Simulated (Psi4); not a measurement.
# C3H6 (propene) at PBE/cc-pVDZ

What is the vertical singlet–triplet gap of C3H6 (propene) at PBE/cc-pVDZ? 

The results are computed with Psi4 1.11.

2 further runs of the same task are left out: 2 set aside as unsound or not needed.

**Experimental background.**

From NIST CCCBDB, for the gas: dipole moment 0.36 D.

The results are compared with them further down.

### 1 The molecule

The species is C3H6 (9 atoms), meant as a singlet with charge 0. As SMILES, `C=CC`. The coordinates come from a PBE0-D4/def2-TZVP relaxation.

Bond lengths: C1–C2 1.325 Å, C2–C3 1.490 Å, C1–H4 1.086 Å, C1–H5 1.084 Å, C2–H6 1.088 Å, C3–H7 1.095 Å, C3–H8 1.095 Å, C3–H9 1.092 Å. Some angles: C1–C2–C3 125.1°, C1–C2–H6 118.7°, C3–C2–H6 116.2°, C2–C1–H4 121.4°, C2–C1–H5 121.6°, C2–C3–H7 111.0°, C2–C3–H8 111.0°, C2–C3–H9 111.5°, H4–C1–H5 117.0°, H7–C3–H8 106.6°.

### 2 A single-point energy at PBE/cc-pVDZ

input.inp

```
memory 1600 mb

molecule {
  0 1
  C     -1.129400     0.554100    -0.580200
  C      0.157600     0.266300    -0.447400
  C      0.744900    -0.543600     0.656400
  H     -1.864800     0.202700     0.137400
  H     -1.495500     1.149800    -1.408200
  H      0.857000     0.641500    -1.192300
  H      1.261600    -1.425300     0.264300
  H      1.490400     0.033400     1.212800
  H     -0.021900    -0.879100     1.357300
  symmetry c1
  no_reorient
  no_com
}

set {
  basis cc-pVDZ
  puream true
  e_convergence 1e-09
  d_convergence 1e-08
  scf_type pk
  dft_radial_points 99
  dft_spherical_points 590
}

e, wfn = energy('pbe', return_wfn=True)
oeprop(wfn, 'DIPOLE', 'MAYER_INDICES', 'MULLIKEN_CHARGES', title='PBE')
```

On the command line:

```sh
psi4 -n 1 input.inp input.out
```

input.out:

```text
[...]
  Running in c1 symmetry.
[...]
  Nuclear repulsion =   70.998120861376321
[...]
  Multiplicity = 1
[...]
  Nalpha       = 12
  Nbeta        = 12
[...]
    Number of basis functions: 72
[...]
   @RKS iter   1:  -117.30818350525983   -1.04247e-01   1.18107e-02 DIIS/ADIIS
[...]
   @RKS iter  11:  -117.73359006182685   -8.29914e-12   4.38930e-09 DIIS
[...]
    Orbital Energies [Eh]
    ---------------------
    Doubly Occupied:
       1A     -9.895348     2A     -9.890764     3A     -9.881145
       4A     -0.712247     5A     -0.616239     6A     -0.492661
       7A     -0.413655     8A     -0.370054     9A     -0.364521
      10A     -0.322220    11A     -0.298016    12A     -0.222797
[...]
  @RKS Final Energy:  -117.73359006182685
   => Energetics <=
    Nuclear Repulsion Energy =             70.9981208613763215
    One-Electron Energy =                -297.4006626223412582
    Two-Electron Energy =                 126.9869168040594332
    DFT Exchange-Correlation Energy =     -18.3179651049213490
    Empirical Dispersion Energy =           0.0000000000000000
    VV10 Nonlocal Energy =                  0.0000000000000000
    Total Energy =                       -117.7335900618268454
[...]
 Multipole Moments:
 ------------------------------------------------------------------------------------
     Multipole            Electronic (a.u.)      Nuclear  (a.u.)        Total (a.u.)
 ------------------------------------------------------------------------------------
 L = 1.  Multiply by 2.5417464519 to convert [e a0] to [Debye]
 Dipole X            :          2.2909221           -2.1440833            0.1468388
 Dipole Y            :         -2.6790630            2.6150030           -0.0640600
 Dipole Z            :          3.5703176           -3.5071427            0.0631749
 Magnitude           :                                                    0.1722103
[...]
  Mulliken Charges: (a.u.)
   Center  Symbol    Alpha    Beta     Spin     Total
       1     C     2.99307  2.99307  0.00000  0.01386
       2     C     3.06810  3.06810  0.00000 -0.13620
       3     C     2.99985  2.99985  0.00000  0.00029
       4     H     0.49630  0.49630  0.00000  0.00741
       5     H     0.49179  0.49179  0.00000  0.01641
       6     H     0.50635  0.50635  0.00000 -0.01270
       7     H     0.47836  0.47836  0.00000  0.04327
       8     H     0.47837  0.47837  0.00000  0.04327
       9     H     0.48781  0.48781  0.00000  0.02438
   Total alpha = 12.00000, Total beta = 12.00000, Total charge = -0.00000
[...]
```

Run time: 20 s. Hardware: 1 thread of AMD EPYC 7R43 (Zen 3), shared host; peak memory 0.81 GiB.

### 3 The triplet: energy and forces at UPBE/cc-pVDZ

run.py

```python
import psi4

psi4.set_memory('1600 MB')
psi4.set_num_threads(1)
psi4.core.set_output_file('psi4.out', False)

mol = psi4.geometry("""
0 3
C     -2.13425669     1.04709725    -1.09641910
C      0.29782084     0.50323407    -0.84546347
C      1.40765699    -1.02725512     1.24041623
H     -3.52396128     0.38304749     0.25964837
H     -2.82608542     2.17280710    -2.66111233
H      1.61949529     1.21225931    -2.25312046
H      2.38407848    -2.69342665     0.49945461
H      2.81644782     0.06311685     2.29185984
H     -0.04138500    -1.66125824     2.56492527
units bohr
symmetry c1
no_reorient
no_com
""")

psi4.set_options({
    'basis': 'cc-pVDZ',
    'reference': 'uks',
    'puream': True,
    'e_convergence': 1e-09,
    'd_convergence': 1e-08,
    'scf_type': 'pk',
    'dft_radial_points': 99,
    'dft_spherical_points': 590,
    'maxiter': 100,
})

energy_value, wavefunction = psi4.gradient("PBE", return_wfn=True)
print('gradient / Eh bohr^-1')
print(energy_value.np.round(6))
print(f'energy = {wavefunction.energy():.10f} Eh')
```

On the command line:

```sh
python run.py
```

psi4.out, cut to the lines that bear on the results:

```text
[...]
  Running in c1 symmetry.
[...]
  Nuclear repulsion =   70.998120808223661
[...]
  Multiplicity = 3
[...]
  Nalpha       = 13
  Nbeta        = 11
[...]
    Number of basis functions: 72
[...]
   @UKS iter   1:  -117.14677942731745    5.71576e-02   1.16459e-02 ADIIS/DIIS
[...]
   @UKS iter  13:  -117.56505818538277   -1.03739e-12   3.13486e-09 DIIS
[...]
   @S^2 Observed:                2.005953473E+00
[...]
  @UKS Final Energy:  -117.56505818538277
   => Energetics <=
    Nuclear Repulsion Energy =             70.9981208082236606
    One-Electron Energy =                -297.1294431222103185
    Two-Electron Energy =                 126.9401692093158402
    DFT Exchange-Correlation Energy =     -18.3739050807119533
    Empirical Dispersion Energy =           0.0000000000000000
    VV10 Nonlocal Energy =                  0.0000000000000000
    Total Energy =                       -117.5650581853827674
[...]
 Multipole Moments:
 ------------------------------------------------------------------------------------
     Multipole            Electronic (a.u.)      Nuclear  (a.u.)        Total (a.u.)
 ------------------------------------------------------------------------------------
 L = 1.  Multiply by 2.5417464519 to convert [e a0] to [Debye]
 Dipole X            :          2.2641704           -2.1440833            0.1200871
 Dipole Y            :         -2.6790966            2.6150031           -0.0640936
 Dipole Z            :          3.5768159           -3.5071427            0.0696732
 Magnitude           :                                                    0.1529158
[...]
  -Total Gradient:
     Atom            X                  Y                   Z
    ------   -----------------  -----------------  -----------------
       1        0.191586842076    -0.040885535046     0.016769700503
       2       -0.198601919587     0.046549482689    -0.023785811439
       3        0.013923424767    -0.012198763808     0.015335025522
       4        0.008951231939     0.001954505039    -0.005182111803
       5        0.006310525023    -0.005300415180     0.006650550912
       6       -0.008355323691    -0.002135757372     0.005274561007
       7       -0.009157945640     0.012871306975     0.002253722825
       8       -0.011916283086    -0.004926275625    -0.009305383887
       9        0.007259676004     0.004071340899    -0.008010133490
[...]
```

The script printed:

```text
gradient / Eh bohr^-1
[[ 0.191587 -0.040886  0.01677 ]
 [-0.198602  0.046549 -0.023786]
 [ 0.013923 -0.012199  0.015335]
 [ 0.008951  0.001955 -0.005182]
 [ 0.006311 -0.0053    0.006651]
 [-0.008355 -0.002136  0.005275]
 [-0.009158  0.012871  0.002254]
 [-0.011916 -0.004926 -0.009305]
 [ 0.00726   0.004071 -0.00801 ]]
energy = -117.5650581854 Eh
```

It took 38 s on 1 thread of AMD EPYC 7R43 (Zen 3), shared host; peak memory 0.8 GiB.

### 4 Results

At PBE/cc-pVDZ:

| quantity | value |
| --- | --- |
| singlet: total energy | -117.73359 Eh |
| singlet: dipole moment | 0.44 D |
| singlet: HOMO energy | -6.06 eV |
| singlet: LUMO energy | -0.30 eV |
| singlet: HOMO–LUMO gap | 5.76 eV |
| triplet: total energy | -117.56506 Eh |
| triplet: dipole moment | 0.39 D |
| triplet: HOMO energy (highest over α and β) | -1.51 eV |
| triplet: ⟨S²⟩ | 2.006 |
| triplet: largest force on an atom | 10.560 eV/Å |
| vertical energy of the triplet above the singlet | 4.586 eV |

In words: At this shape the triplet lies 4.59 eV (442 kJ/mol) above the singlet. Mulliken charges (singlet) run from -0.14 on C2 to +0.04 on H7; they depend strongly on the basis. At PBE/cc-pVDZ: Experiment gives 0.36 D for the dipole moment (NIST CCCBDB), so the computed value is 0.08 D (22 %) too high.
